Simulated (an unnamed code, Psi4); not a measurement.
Enthalpy of formation at 298 K of chlorinated organics, in kcal/mol, species as SMILES. Conventions: non-relativistic; no spin-orbit coupling; 6-31G* and kin with 6d, 5d where marked; dispersion terms only where a functional's name holds one; open shells spin-unrestricted. First-principles rows: single points at B3LYP-D3(BJ) geometries (unnamed code), with unscaled harmonic terms from B3LYP/6-31G* at its own minima, enthalpies of formation by atomisation with measured atoms.

Measured values: Active Thermochemical Tables 1.112 (ions: stationary electron), as tabulated in the package chemicals; CRC Handbook, as tabulated in the package chemicals; G2/97 table in ASE (Curtiss et al.); they hold spin-orbit and core effects, anharmonicity and other conformers. 

The rows were drawn at random among computed neutral closed-shell members with both values; the withheld row is one of them. Species whose geometry shows other bonds than their SMILES are left out. No case is left out for the size of its miss. Left out are saddle points of the reference geometry, anions that the best level run finds unbound, excited spin states, species near biochemistry, cases with under five habitual levels, runs that failed or whose electronic state is in doubt, and table entries that another table contradicts. Sets whose x spans too little for a line are not fitted. A multiple bond counts once.

```csv
species,bonds (x),wB97X-D/6-31G* (Psi4),measured,second minus first (y)
CCCl,7,-26.8,-26.6,0.2
Cl/C=C\Cl,5,4.6,1.1,-3.5
CCCCl [1-chloropropane],10,-33.0,-31.5,1.5
ClC(=C(Cl)Cl)Cl,5,5.0,-3.0,-8.0
CCl (CH3Cl),4,-18.8,-19.7,-0.9
```

Q: Fit the last column to a straight line in the number of bonds, and use it to estimate the measured value for ClCCl [dichloromethane], which has 4 bonds and -19.7 kcal/mol at wB97X-D/6-31G* (Psi4).

A: Means: x 6.200, y -2.140. Sums about the means: Sxx 22.8, Sxy 21.64. Slope b = Sxy/Sxx = 0.9491, intercept a = mean y - b·mean x = -8.02; the rows scatter about the line by 2.68 (root mean square). Correction a + b·4 = -4.22 kcal/mol. Prediction for ClCCl [dichloromethane]: -23.9 kcal/mol. The measured value is -22.6 kcal/mol, so the fit misses by -1.3 kcal/mol, against +2.9 kcal/mol without it. The fit is meant for species like these alone.
